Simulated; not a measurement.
# C4H4O2: single points with varied inputs, part 2 of 2

Gaussian basis; the settings change from run to run. Earlier steps stand in the parts before.

### 9 PBEsol/aug-pcseg-2

Set apart from the defaults: atoms shaken by 0.08 Å, D4 dispersion, high accuracy.

The input, in.yaml:

```yaml
crystal:
  periodic: [false, false, false]
  atoms:
    - {symbol: O, position_ang: [0.002647, -1.001698, -1.943857]}
    - {symbol: C, position_ang: [0.182139, -0.424953, -0.966330]}
    - {symbol: C, position_ang: [-0.084521, -0.792060, 0.471280]}
    - {symbol: C, position_ang: [-0.116342, 0.346915, 1.101154]}
    - {symbol: C, position_ang: [0.002086, 1.233975, 0.399364]}
    - {symbol: O, position_ang: [0.129113, 0.974316, -0.967204]}
    - {symbol: H, position_ang: [-0.012969, -1.900819, -1.891189]}
    - {symbol: H, position_ang: [-0.152986, -1.851940, 0.736215]}
    - {symbol: H, position_ang: [0.061769, 0.704661, 2.248589]}
    - {symbol: H, position_ang: [0.122675, 2.659321, 0.473781]}
basis:
  gaussian: {orbitals: aug-pcseg-2}
hamiltonian: {xc: {name: PBEsol}, dispersion: d4}
accuracy: high
```

On the command line:

```console
$ dft run in.yaml --threads 4 --pin off --events-out ev --progress --plain --max-ram 10444MiB
```

Standard output:

```text
Functional definition: PBEsol
  name "PBEsol"
  cite "Perdew et al., Phys. Rev. Lett. 100, 136406 (2008) doi:10.1103/PhysRevLett.100.136406"
  cite "Perdew, Burke & Ernzerhof, Phys. Rev. Lett. 77, 3865 (1996) doi:10.1103/PhysRevLett.77.3865"
  parent pbesol
  exchange = pbesol_x
  correlation = pbesol_c
5466 factors; integrals over basis functions are off by at most 3.1e-9 eV
mean field evaluation 1: about -8239.7043 eV, gradient 1.0e2 eV
mean field evaluation 2: about -8043.9385 eV, gradient 2.4e2 eV
mean field evaluation 4: about -8258.1707 eV, gradient 5.0e1 eV
mean field evaluation 8: about -8263.1501 eV, gradient 9.1e-1 eV
mean field evaluation 16: about -8263.1536 eV, gradient 1.4e-3 eV
mean field -8263.15364036 eV, -303.6652953163 hartree, gradient 4.8e-8 eV, S^2 0.000000; 0 other end points of the search recorded, 1 dependent functions left out
reference -8263.15364779 eV, -303.6652955895 hartree; 22, 22 occupied and 345, 345 virtual orbitals, 5466 factors
Total energy: -8263.22233454 eV, -303.6678197810 hartree
```

Wall time 18 s (4 threads of Intel Xeon Platinum 8488C, shared host); peak memory 4.5 GiB.

### 10 SVWN5/x2c-TZVPPall

Options: charge -1, multiplicity 2, density fitting with def2-universal-jkfit, a point charge of -1.00 e beside it.

The input, in.yaml:

```yaml
crystal:
  periodic: [false, false, false]
  atoms:
    - {symbol: O, position_ang: [0.124705, -0.992496, -2.009464]}
    - {symbol: C, position_ang: [0.058299, -0.373269, -0.827311]}
    - {symbol: C, position_ang: [-0.066888, -0.784316, 0.460134]}
    - {symbol: C, position_ang: [-0.070652, 0.421843, 1.231736]}
    - {symbol: C, position_ang: [0.050711, 1.441472, 0.357721]}
    - {symbol: O, position_ang: [0.130933, 0.955820, -0.918446]}
    - {symbol: H, position_ang: [0.059714, -1.939810, -1.863338]}
    - {symbol: H, position_ang: [-0.145256, -1.799132, 0.814555]}
    - {symbol: H, position_ang: [-0.153870, 0.506830, 2.303480]}
    - {symbol: H, position_ang: [0.095604, 2.511958, 0.453831]}
basis:
  gaussian: {orbitals: x2c-TZVPPall, fitting: {mean_field: def2-universal-jkfit}, point_charges: [{charge: -1.00, position_ang: [3.289, -0.469, 0.374]}]}
total_charge: -1
magnetization: {spin_polarized: true, initial_magnetization: 1}
hamiltonian: {xc: {name: SVWN5}}
output: {forces: true}
```

The command is unchanged.

Standard output:

```text
Functional definition: SVWN5
  name "SVWN5"
  cite "Dirac, Proc. Camb. Phil. Soc. 26, 376 (1930) doi:10.1017/S0305004100016108"
  cite "Slater, Phys. Rev. 81, 385 (1951) doi:10.1103/PhysRev.81.385"
  cite "Vosko, Wilk & Nusair, Can. J. Phys. 58, 1200 (1980) doi:10.1139/p80-159"
  exchange = slater_x
  correlation = vwn5_c
526 factors; integrals over basis functions are off by at most 9.1e-1 eV
mean field evaluation 1: about -8226.8569 eV, gradient 5.3e1 eV
mean field evaluation 2: about -8140.7388 eV, gradient 1.2e2 eV
mean field evaluation 4: about -8237.9069 eV, gradient 2.8e1 eV
mean field evaluation 8: about -8241.6228 eV, gradient 3.2e0 eV
mean field evaluation 16: about -8241.6941 eV, gradient 6.6e-2 eV
mean field evaluation 32: about -8239.5223 eV, gradient 1.1e1 eV
mean field evaluation 64: about -8240.1745 eV, gradient 3.3e0 eV
mean field -8241.69413263 eV, -302.8766729531 hartree, gradient 8.0e-6 eV, S^2 0.750336; 10 other end points of the search recorded, 0 dependent functions left out
the calculation of the forces begins
reference -8241.69416719 eV, -302.8766742234 hartree; 23, 22 occupied and 219, 220 virtual orbitals, 526 factors
Total energy: -8241.69416719 eV, -302.8766742234 hartree
Relativity: scalar
Atom 0 at     0.124705    -0.992496    -2.009464 Å, force     0.327009     3.507176     0.149504 eV/Å
Atom 1 at     0.058299    -0.373269    -0.827311 Å, force    -0.197977    -1.011802    -1.245414 eV/Å
Atom 2 at    -0.066888    -0.784316     0.460134 Å, force    -0.308594     0.819469     0.716324 eV/Å
Atom 3 at    -0.070652     0.421843     1.231736 Å, force    -0.001092    -0.843422    -0.053896 eV/Å
Atom 4 at     0.050711     1.441472     0.357721 Å, force    -0.367278     0.633313    -0.127355 eV/Å
Atom 5 at     0.130933     0.955820    -0.918446 Å, force     0.213088     0.496890    -0.176240 eV/Å
Atom 6 at     0.059714    -1.939810    -1.863338 Å, force    -0.418548    -3.607053     0.249219 eV/Å
Atom 7 at    -0.145256    -1.799132     0.814555 Å, force     0.051390    -0.468303    -0.145203 eV/Å
Atom 8 at    -0.153870     0.506830     2.303480 Å, force     0.106081     0.028687     0.404081 eV/Å
Atom 9 at     0.095604     2.511958     0.453831 Å, force     0.121298     0.398265     0.082797 eV/Å
Dipole moment:     0.399559     1.032637     0.827063 e Å
```

Wall time 4.5 s (4 threads of Intel Xeon Platinum 8488C, shared host); peak memory 0.51 GiB.

Largest force 3.640 eV/Å, ⟨S²⟩ 0.750.

### 11 All runs side by side

```
               level  charge  multiplicity               geometry  functions  energy (eV)   time
   B2PLYP/def2-mTZVP       0             1                relaxed        136    -8301.042   14 s
rPW86-PBE/def2-mTZVP       0             3                relaxed        136    -8321.736  9.5 s
 LC-wPBE/aug-cc-pVDZ       0             1                 shaken        174    -8298.363  1.7 s
      r2SCAN/cc-pVDZ       1             2                 shaken        104    -8291.787  1.6 s
      HF/aug-pcseg-2       0             1                relaxed        368    -8261.260  2.6 s
   r2SCAN/def2-mTZVP       0             1  relaxed, point charge        136    -8305.415  1.1 s
      r2SCANh/6-31G*       0             1                 shaken         98    -8298.284  4.4 s
  PBEsol/aug-pcseg-2       0             1                 shaken        368    -8263.222   18 s
  SVWN5/x2c-TZVPPall      -1             2  relaxed, point charge        242    -8241.694  4.5 s
```

### 12 Summary of results

This closing draws on all 2 parts.

| quantity | value |
| --- | --- |
| runs | 9 |
| quickest | r2SCAN/def2-mTZVP, 1.1 s |
| slowest | PBEsol/aug-pcseg-2, 18 s |
| spread of total energies, same state and geometry | 39.8 eV |
| dipole, same state and geometry | 1.95 to 2.10 D |

Run time spans a factor of 17, from r2SCAN/def2-mTZVP to PBEsol/aug-pcseg-2. The jobs differ in tasks and options as well as level. Total energies at one charge and spin differ by 40 eV between levels, so only differences within one level mean anything. At the PBE0-D4/def2-TZVP geometry and in the same state, the sound runs without point charges leave forces up to 1.33 eV/Å (HF/aug-pcseg-2), against 24.8 eV/Å where the atoms were moved.
